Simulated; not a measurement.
# AlB (triplet): the correlation ladder at distance B1–Al2 = 5.406 Å, cc-pVDZ

Aim: climb from Hartree-Fock through coupled cluster and multireference methods for AlB (triplet) at one geometry and basis, and see what each rung misses.

Computed with an electronic-structure code, Gaussian basis. Level: cc-pVDZ, core rule «outside noble gas», up to 6 orbitals frozen.

The runs, in order: UHF; CCSD(T) on ROHF; CCSD(T) on UHF; BCCD(T) on ROHF; CISD; CCSDT(Q) on ROHF; CCSDT(Q) on UHF; CASSCF and MRCISD+Q, 4 electrons in 4 orbitals; CASSCF and NEVPT2, 4 electrons in 4 orbitals; CASSCF and MRCISD+Q, 6 electrons in 8 orbitals; CASSCF and NEVPT2, 6 electrons in 8 orbitals; Full CI.

13 further runs of the same task are left out: 1 for a known fault of the program, 1 for a mislabelled method, 9 that didn't finish, 2 set aside as unsound or not needed.

## 1. The system

The geometry derives from a PBE0/def2-TZVP stationary point (not a proven minimum). One bond is set to the value named and the two fragments are kept rigid.

2 atoms, charge 0, spin multiplicity 3.

Atoms are counted from 1 here; the program's logs count them from 0.

No contacts short enough for the rule that draws bonds.

In the tables R marks a restricted open-shell determinant and U an unrestricted one; 'pair' is the active space of 4 electrons in 4 orbitals; 'valence' is the active space of 6 electrons in 8 orbitals; energies count from the table's Hartree-Fock row.

## 2. UHF

Contents of in.yaml:

```yaml
crystal:
  periodic: [false, false, false]
  atoms:
    - {symbol: B, position_ang: [0.000000, 0.000000, 0.000000]}
    - {symbol: Al, position_ang: [0.000000, 0.000000, 5.406000]}
basis:
  gaussian: {orbitals: cc-pVDZ}
magnetization: {spin_polarized: true, initial_magnetization: 2}
hamiltonian: {xc: hf}
output: {orbitals: {seedname: orbitals}}
```

Command:

```sh
$ dft run in.yaml --threads 1 --pin off --events-out ev --progress --plain --max-ram 2393MiB
```

Log:

```text
Functional definition: HF
  name "HF"
  cite "Fock, Z. Phys. 61, 126 (1930) doi:10.1007/BF01340294"
  parent pbe
  exchange = exact_x
  correlation = 0
315 factors; integrals over basis functions are off by at most 3.5e-4 eV
mean field evaluation 1: about -7246.1425 eV, gradient 6.8e0 eV
mean field evaluation 2: about -7246.1497 eV, gradient 6.7e0 eV
mean field evaluation 4: about -7248.5052 eV, gradient 3.9e0 eV
mean field evaluation 8: about -7249.2097 eV, gradient 7.2e-1 eV
mean field evaluation 16: about -7249.2211 eV, gradient 1.6e-5 eV
mean field evaluation 32: about -7249.2179 eV, gradient 6.5e-2 eV
mean field evaluation 64: about -7249.2116 eV, gradient 6.7e-2 eV
mean field evaluation 96: about -7249.1983 eV, gradient 4.1e-2 eV
mean field evaluation 128: about -7249.2012 eV, gradient 8.9e-3 eV
mean field evaluation 160: about -7249.2065 eV, gradient 8.0e-3 eV
mean field evaluation 192: about -7248.4425 eV, gradient 5.5e0 eV
mean field evaluation 224: about -7247.6788 eV, gradient 5.8e0 eV
mean field evaluation 256: about -7249.2173 eV, gradient 5.1e-3 eV
mean field evaluation 288: about -7241.6847 eV, gradient 1.1e1 eV
mean field -7249.22108711 eV, -266.4039612528 hartree, gradient 6.3e-6 eV, S^2 2.021946; 6 other end points of the search recorded, 0 dependent functions left out
reference -7249.22108711 eV, -266.4039612528 hartree; 10, 8 occupied and 22, 24 virtual orbitals, 315 factors
Total energy: -7249.22108711 eV, -266.4039612528 hartree
```

Run time: 1.1 s. Hardware: 1 thread of Arm Neoverse N1, shared host.

From the report: ⟨S²⟩ of the determinant 2.022 (pure triplet: 2.00).

## 3. CCSD(T) on ROHF

Contents of in.yaml:

```yaml
crystal:
  periodic: [false, false, false]
  atoms:
    - {symbol: B, position_ang: [0.000000, 0.000000, 0.000000]}
    - {symbol: Al, position_ang: [0.000000, 0.000000, 5.406000]}
basis:
  gaussian: {orbitals: cc-pVDZ}
magnetization: {spin_polarized: false, initial_magnetization: 2}
correlation: {method: ccsd_t, electrons: outside_noble_gas}
```

The command is unchanged.

Log, shortened:

```text
Functional definition: HF
  name "HF"
  cite "Fock, Z. Phys. 61, 126 (1930) doi:10.1007/BF01340294"
  parent pbe
[...]
315 factors; integrals over basis functions are off by at most 3.5e-4 eV
[...]
mean field -7249.03815251 eV, -266.3972385302 hartree, gradient 9.4e-11 eV, S^2 2.000000; 23 other end points of the search recorded, 0 dependent functions left out
[...]
determinant -7249.03815251 eV, -266.3972385302 hartree, with singles and doubles -7252.09514425 eV, -266.5095809046 hartree
determinant -7249.03760686 eV, -266.3972184780 hartree, with singles and doubles -7252.09346410 eV, -266.5095191603 hartree
determinant -7249.02267880 eV, -266.3966698818 hartree, with singles and doubles -7252.07951038 eV, -266.5090063704 hartree
determinant -7249.01718026 eV, -266.3964678142 hartree, with singles and doubles -7252.07449805 eV, -266.5088221707 hartree
[...]
determinant -7249.03760686 eV, -266.3972184780 hartree, with singles and doubles -7252.09365951 eV, -266.5095263413 hartree
determinant -7249.02267880 eV, -266.3966698818 hartree, with singles and doubles -7252.08008443 eV, -266.5090274665 hartree
determinant -7249.01718026 eV, -266.3964678142 hartree, with singles and doubles -7252.07534314 eV, -266.5088532273 hartree
determinant -7248.99410329 eV, -266.3956197512 hartree, with singles and doubles -7252.05652392 eV, -266.5081616337 hartree
6 core orbitals not correlated: weight in the atoms' cores, before any rotation towards them, 1.000 or more for the frozen orbitals, at most 0.000 for the correlated occupied ones
reference -7249.03815251 eV, -266.3972385302 hartree; 4, 2 occupied and 22, 24 virtual orbitals, 315 factors
second order -1.89424234 eV of doubles, -0.11139141 eV of singles
cycle   1  -3.05656674 eV  change   -6.6e-7 eV  update   4.7e-6
perturbative correction -0.04659223 eV, -0.0017122330 hartree
Total energy: -7252.14131148 eV, -266.5112775189 hartree
```

Wall time 5.5 s (1 thread of Arm Neoverse N1, shared host).

From the report: correlation -3.1032 eV; T1 0.024; largest double amplitude 0.13.

## 4. CCSD(T) on UHF

Changes to in.yaml since step 3:

```diff
@@ -7,3 +7,3 @@
   gaussian: {orbitals: cc-pVDZ}
-magnetization: {spin_polarized: false, initial_magnetization: 2}
+magnetization: {spin_polarized: true, initial_magnetization: 2}
 correlation: {method: ccsd_t, electrons: outside_noble_gas}
```

The command is unchanged.

Log, shortened:

```text
Functional definition: HF
  name "HF"
  cite "Fock, Z. Phys. 61, 126 (1930) doi:10.1007/BF01340294"
  parent pbe
[...]
315 factors; integrals over basis functions are off by at most 3.5e-4 eV
[...]
mean field -7249.22108711 eV, -266.4039612528 hartree, gradient 2.4e-6 eV, S^2 2.021946; 36 other end points of the search recorded, 0 dependent functions left out
determinant -7249.22108711 eV, -266.4039612528 hartree, with singles and doubles -7252.10162142 eV, -266.5098189363 hartree
determinant -7249.22065737 eV, -266.4039454600 hartree, with singles and doubles -7252.09991852 eV, -266.5097563559 hartree
determinant -7249.20655027 eV, -266.4034270338 hartree, with singles and doubles -7252.08599814 eV, -266.5092447911 hartree
determinant -7249.20652973 eV, -266.4034262788 hartree, with singles and doubles -7252.08597867 eV, -266.5092440756 hartree
[...]
determinant -7249.20655027 eV, -266.4034270338 hartree, with singles and doubles -7252.08670017 eV, -266.5092705904 hartree
determinant -7249.20652973 eV, -266.4034262788 hartree, with singles and doubles -7252.08669220 eV, -266.5092702973 hartree
determinant -7249.20124430 eV, -266.4032320428 hartree, with singles and doubles -7252.08195699 eV, -266.5090962817 hartree
determinant -7249.17869872 eV, -266.4024035081 hartree, with singles and doubles -7252.06316464 eV, -266.5084056757 hartree
6 core orbitals not correlated: weight in the atoms' cores, before any rotation towards them, 1.000 or more for the frozen orbitals, at most 0.000 for the correlated occupied ones
reference -7249.22108711 eV, -266.4039612528 hartree; 4, 2 occupied and 22, 24 virtual orbitals, 315 factors
second order -1.83063971 eV of doubles, -0.00000000 eV of singles
cycle   1  -2.88024776 eV  change   -2.2e-6 eV  update   5.4e-6
perturbative correction -0.04124622 eV, -0.0015157705 hartree
Total energy: -7252.14258109 eV, -266.5113241763 hartree
```

Run time: 8 s. Hardware: 1 thread of Arm Neoverse N1, shared host.

From the report: ⟨S²⟩ of the determinant 2.022 (pure triplet: 2.00); correlation -2.9215 eV; T1 0.013; largest double amplitude 0.13.

## 5. BCCD(T) on ROHF

Contents of in.yaml:

```yaml
crystal:
  periodic: [false, false, false]
  atoms:
    - {symbol: B, position_ang: [0.000000, 0.000000, 0.000000]}
    - {symbol: Al, position_ang: [0.000000, 0.000000, 5.406000]}
basis:
  gaussian: {orbitals: cc-pVDZ}
magnetization: {spin_polarized: false, initial_magnetization: 2}
correlation: {method: bccd_t, electrons: outside_noble_gas}
```

The command is unchanged.

Log, shortened:

```text
Functional definition: HF
  name "HF"
  cite "Fock, Z. Phys. 61, 126 (1930) doi:10.1007/BF01340294"
  parent pbe
[...]
315 factors; integrals over basis functions are off by at most 3.5e-4 eV
[...]
mean field -7249.03815251 eV, -266.3972385302 hartree, gradient 9.4e-11 eV, S^2 2.000000; 23 other end points of the search recorded, 0 dependent functions left out
[...]
determinant -7249.03815251 eV, -266.3972385302 hartree, with singles and doubles -7252.09514425 eV, -266.5095809046 hartree
determinant -7249.03760686 eV, -266.3972184780 hartree, with singles and doubles -7252.09346410 eV, -266.5095191603 hartree
determinant -7249.02267880 eV, -266.3966698818 hartree, with singles and doubles -7252.07951038 eV, -266.5090063704 hartree
determinant -7249.01718026 eV, -266.3964678142 hartree, with singles and doubles -7252.07449805 eV, -266.5088221707 hartree
[...]
determinant -7249.02267880 eV, -266.3966698818 hartree, with singles and doubles -7252.08008443 eV, -266.5090274665 hartree
determinant -7249.01718026 eV, -266.3964678142 hartree, with singles and doubles -7252.07534314 eV, -266.5088532273 hartree
determinant -7248.99410329 eV, -266.3956197512 hartree, with singles and doubles -7252.05652392 eV, -266.5081616337 hartree
6 core orbitals not correlated: weight in the atoms' cores, before any rotation towards them, 1.000 or more for the frozen orbitals, at most 0.000 for the correlated occupied ones
reference -7249.03815251 eV, -266.3972385302 hartree; 4, 2 occupied and 22, 24 virtual orbitals, 315 factors
second order -1.89424234 eV of doubles, -0.11139141 eV of singles
cycle   1  -3.06153465 eV  change   -5.0e-3 eV  update   1.9e-3
[...]
cycle   9  -3.05952580 eV  change    6.3e-7 eV  update   3.9e-6
perturbative correction -0.04370918 eV, -0.0016062828 hartree
Total energy: -7252.14138749 eV, -266.5112803122 hartree
```

Run time: 5.5 s. Hardware: 1 thread of Arm Neoverse N1, shared host.

From the report: correlation -3.1032 eV; largest double amplitude 0.13.

## 6. CISD

Changes to in.yaml since step 5:

```diff
@@ -8,2 +8,2 @@
 magnetization: {spin_polarized: false, initial_magnetization: 2}
-correlation: {method: bccd_t, electrons: outside_noble_gas}
+correlation: {active_space: {ras: {orbitals: [2, 2, 22], electrons: 6, max_holes: 2, max_particles: 2}, fixed_orbitals: true}}
```

Same command.

Log, shortened:

```text
Functional definition: HF
  name "HF"
  cite "Fock, Z. Phys. 61, 126 (1930) doi:10.1007/BF01340294"
  parent pbe
[...]
315 factors; integrals over basis functions are off by at most 3.5e-4 eV
[...]
mean field -7249.03815251 eV, -266.3972385302 hartree, gradient 1.9e-6 eV, S^2 2.000000; 21 other end points of the search recorded, 0 dependent functions left out
reference -7249.03815251 eV, -266.3972385302 hartree; 10, 8 occupied and 22, 24 virtual orbitals, 315 factors
state -7251.91117919 eV, -266.5028203133 hartree
Total energy: -7251.91117919 eV, -266.5028203133 hartree
```

Wall time 2.1 s (1 thread of Arm Neoverse N1, shared host).

From the report: 5,296 determinants.

## 7. CCSDT(Q) on ROHF

Changes to in.yaml since step 6:

```diff
@@ -8,2 +8,2 @@
 magnetization: {spin_polarized: false, initial_magnetization: 2}
-correlation: {active_space: {ras: {orbitals: [2, 2, 22], electrons: 6, max_holes: 2, max_particles: 2}, fixed_orbitals: true}}
+correlation: {method: ccsdt_q, electrons: outside_noble_gas}
```

Same command.

Log, shortened:

```text
Functional definition: HF
  name "HF"
  cite "Fock, Z. Phys. 61, 126 (1930) doi:10.1007/BF01340294"
  parent pbe
[...]
542 factors; integrals over basis functions are off by at most 1.9e-7 eV
[...]
mean field -7249.03818313 eV, -266.3972396555 hartree, gradient 6.0e-11 eV, S^2 2.000000; 24 other end points of the search recorded, 0 dependent functions left out
[...]
determinant -7249.03818313 eV, -266.3972396555 hartree, with singles and doubles -7252.09518519 eV, -266.5095824090 hartree
determinant -7249.03763484 eV, -266.3972195061 hartree, with singles and doubles -7252.09350323 eV, -266.5095205983 hartree
determinant -7249.02269011 eV, -266.3966702975 hartree, with singles and doubles -7252.07953460 eV, -266.5090072606 hartree
determinant -7249.01719466 eV, -266.3964683435 hartree, with singles and doubles -7252.07452549 eV, -266.5088231790 hartree
[...]
determinant -7249.02269011 eV, -266.3966702975 hartree, with singles and doubles -7252.08010660 eV, -266.5090282810 hartree
determinant -7249.01719466 eV, -266.3964683435 hartree, with singles and doubles -7252.07536792 eV, -266.5088541378 hartree
determinant -7248.99415159 eV, -266.3956215262 hartree, with singles and doubles -7252.05658051 eV, -266.5081637133 hartree
[...]
6 core orbitals not correlated: weight in the atoms' cores, before any rotation towards them, 1.000 or more for the frozen orbitals, at most 0.000 for the correlated occupied ones
reference -7249.03818313 eV, -266.3972396555 hartree; 4, 2 occupied and 22, 24 virtual orbitals, 542 factors
second order -1.89425958 eV of doubles, -0.11139085 eV of singles
cycle   1  -2.65633212 eV  change   -6.5e-1 eV  update   8.9e-2
[...]
cycle  32  -3.12499441 eV  change   -2.6e-7 eV  update   5.4e-7
perturbative correction -0.00073327 eV, -0.0000269473 hartree
Total energy: -7252.16391082 eV, -266.5121080293 hartree
```

Run time: 12 s. Hardware: 1 thread of Arm Neoverse N1, shared host.

From the report: correlation -3.1257 eV; T1 0.024; largest double amplitude 0.13.

## 8. CCSDT(Q) on UHF

Changes to in.yaml since step 7:

```diff
@@ -7,3 +7,3 @@
   gaussian: {orbitals: cc-pVDZ}
-magnetization: {spin_polarized: false, initial_magnetization: 2}
+magnetization: {spin_polarized: true, initial_magnetization: 2}
 correlation: {method: ccsdt_q, electrons: outside_noble_gas}
```

The command is unchanged.

Log, shortened:

```text
Functional definition: HF
  name "HF"
  cite "Fock, Z. Phys. 61, 126 (1930) doi:10.1007/BF01340294"
  parent pbe
[...]
542 factors; integrals over basis functions are off by at most 1.9e-7 eV
[...]
mean field -7249.22111736 eV, -266.4039623645 hartree, gradient 2.4e-6 eV, S^2 2.021946; 33 other end points of the search recorded, 0 dependent functions left out
determinant -7249.22111736 eV, -266.4039623645 hartree, with singles and doubles -7252.10166288 eV, -266.5098204596 hartree
determinant -7249.22068477 eV, -266.4039464670 hartree, with singles and doubles -7252.09995817 eV, -266.5097578128 hartree
determinant -7249.20656201 eV, -266.4034274651 hartree, with singles and doubles -7252.08602248 eV, -266.5092456858 hartree
determinant -7249.20125896 eV, -266.4032325818 hartree, with singles and doubles -7252.08083331 eV, -266.5090549871 hartree
[...]
determinant -7249.20656201 eV, -266.4034274651 hartree, with singles and doubles -7252.08672212 eV, -266.5092713970 hartree
determinant -7249.20125896 eV, -266.4032325818 hartree, with singles and doubles -7252.08198083 eV, -266.5090971579 hartree
determinant -7249.17874673 eV, -266.4024052725 hartree, with singles and doubles -7252.06322194 eV, -266.5084077812 hartree
6 core orbitals not correlated: weight in the atoms' cores, before any rotation towards them, 1.000 or more for the frozen orbitals, at most 0.000 for the correlated occupied ones
reference -7249.22111736 eV, -266.4039623645 hartree; 4, 2 occupied and 22, 24 virtual orbitals, 542 factors
second order -1.83065642 eV of doubles, -0.00000000 eV of singles
cycle   1  -2.45513504 eV  change   -6.2e-1 eV  update   8.9e-2
[...]
cycle  37  -2.94216547 eV  change    1.5e-9 eV  update   3.8e-7
perturbative correction -0.00058887 eV, -0.0000216405 hartree
Total energy: -7252.16387170 eV, -266.5121065917 hartree
```

Run time: 15 s. Hardware: 1 thread of Arm Neoverse N1, shared host.

From the report: ⟨S²⟩ of the determinant 2.022 (pure triplet: 2.00); correlation -2.9428 eV; T1 0.013; largest double amplitude 0.13.

## 9. CASSCF and MRCISD+Q, 4 electrons in 4 orbitals

Contents of in.yaml:

```yaml
crystal:
  periodic: [false, false, false]
  atoms:
    - {symbol: B, position_ang: [0.000000, 0.000000, 0.000000]}
    - {symbol: Al, position_ang: [0.000000, 0.000000, 5.406000]}
basis:
  gaussian: {orbitals: cc-pVDZ}
magnetization: {spin_polarized: false, initial_magnetization: 2}
correlation: {method: fic_mrcisd_q, electrons: outside_noble_gas, active_space: {window: {electrons: 4, orbitals: 4}}}
```

Launched as before.

Log, shortened:

```text
Functional definition: HF
  name "HF"
  cite "Fock, Z. Phys. 61, 126 (1930) doi:10.1007/BF01340294"
  parent pbe
[...]
315 factors; integrals over basis functions are off by at most 3.5e-4 eV
[...]
mean field -7249.03815251 eV, -266.3972385302 hartree, gradient 1.9e-6 eV, S^2 2.000000; 21 other end points of the search recorded, 0 dependent functions left out
reference -7249.03815251 eV, -266.3972385302 hartree; 10, 8 occupied and 22, 24 virtual orbitals, 315 factors
state -7249.53700882 eV, -266.4155711615 hartree
contracted CI cycle   1: correlation 0.00000000 eV, 0.0000000000 hartree, residual 8.12e0 eV
contracted CI cycle   2: correlation -2.29252141 eV, -0.0842486079 hartree, residual 1.76e0 eV
contracted CI cycle   3: correlation -2.41964074 eV, -0.0889201572 hartree, residual 5.88e-1 eV
contracted CI cycle   4: correlation -2.43340026 eV, -0.0894258100 hartree, residual 1.85e-1 eV
[...]
contracted CI cycle   7: correlation -2.55700498 eV, -0.0939682000 hartree, residual 6.31e-3 eV
contracted CI cycle   8: correlation -2.55700704 eV, -0.0939682755 hartree, residual 4.68e-3 eV
contracted CI cycle   9: correlation -2.55700864 eV, -0.0939683343 hartree, residual 4.46e-3 eV
contracted CI cycle  10: correlation -2.55700956 eV, -0.0939683682 hartree, residual 2.60e-3 eV
contracted CI cycle  11: correlation -2.55700976 eV, -0.0939683756 hartree, residual 9.01e-4 eV
state -7249.39207494 eV, -266.4102449396 hartree; corrected -7252.23468650 eV, -266.5147089875 hartree
state -7249.39147003 eV, -266.4102227097 hartree; corrected -7252.23732257 eV, -266.5148058616 hartree
the orbitals are reached from a further start. From the first start the search ends at -7249.53672332 eV, -266.4155606695 hartree
WARN: the results are in doubt because another end's mean lies 0.146 eV lower, and its corrected mean 0.006 eV higher
Total energy: -7252.23732257 eV, -266.5148058616 hartree
In doubt: another end's mean lies 0.146 eV lower, and its corrected mean 0.006 eV higher
```

Wall time 9.5 s (1 thread of Arm Neoverse N1, shared host).

From the report: 18 determinants; active occupations 1.95, 1.00, 1.00, 0.05. Mind the lines of doubt at the end of the log.

## 10. CASSCF and NEVPT2, 4 electrons in 4 orbitals

Changes to in.yaml since step 9:

```diff
@@ -8,2 +8,2 @@
 magnetization: {spin_polarized: false, initial_magnetization: 2}
-correlation: {method: fic_mrcisd_q, electrons: outside_noble_gas, active_space: {window: {electrons: 4, orbitals: 4}}}
+correlation: {method: sc_nevpt2, electrons: outside_noble_gas, active_space: {window: {electrons: 4, orbitals: 4}}}
```

Launched as before.

Log, shortened:

```text
Functional definition: HF
  name "HF"
  cite "Fock, Z. Phys. 61, 126 (1930) doi:10.1007/BF01340294"
  parent pbe
[...]
315 factors; integrals over basis functions are off by at most 3.5e-4 eV
[...]
mean field -7249.03815251 eV, -266.3972385302 hartree, gradient 1.9e-6 eV, S^2 2.000000; 21 other end points of the search recorded, 0 dependent functions left out
reference -7249.03815251 eV, -266.3972385302 hartree; 10, 8 occupied and 22, 24 virtual orbitals, 315 factors
state -7249.53700882 eV, -266.4155711615 hartree
state -7249.53700882 eV, -266.4155711615 hartree; corrected -7251.18374043 eV, -266.4760874321 hartree
state -7249.39147003 eV, -266.4102227097 hartree
state -7249.39147003 eV, -266.4102227097 hartree; corrected -7251.10109462 eV, -266.4730502543 hartree
state -7249.53700882 eV, -266.4155711615 hartree; corrected -7251.18374043 eV, -266.4760874321 hartree
state -7249.39207494 eV, -266.4102449396 hartree
state -7249.39207494 eV, -266.4102449396 hartree; corrected -7251.09779972 eV, -266.4729291691 hartree
state -7249.53700882 eV, -266.4155711615 hartree; corrected -7251.18374043 eV, -266.4760874321 hartree
Total energy: -7251.18374043 eV, -266.4760874321 hartree
```

It took 8.5 s on 1 thread of Arm Neoverse N1, shared host.

From the report: 8 determinants; active occupations 1.93, 1.00, 1.00, 0.07.

(Continued in part 2 of 2.)
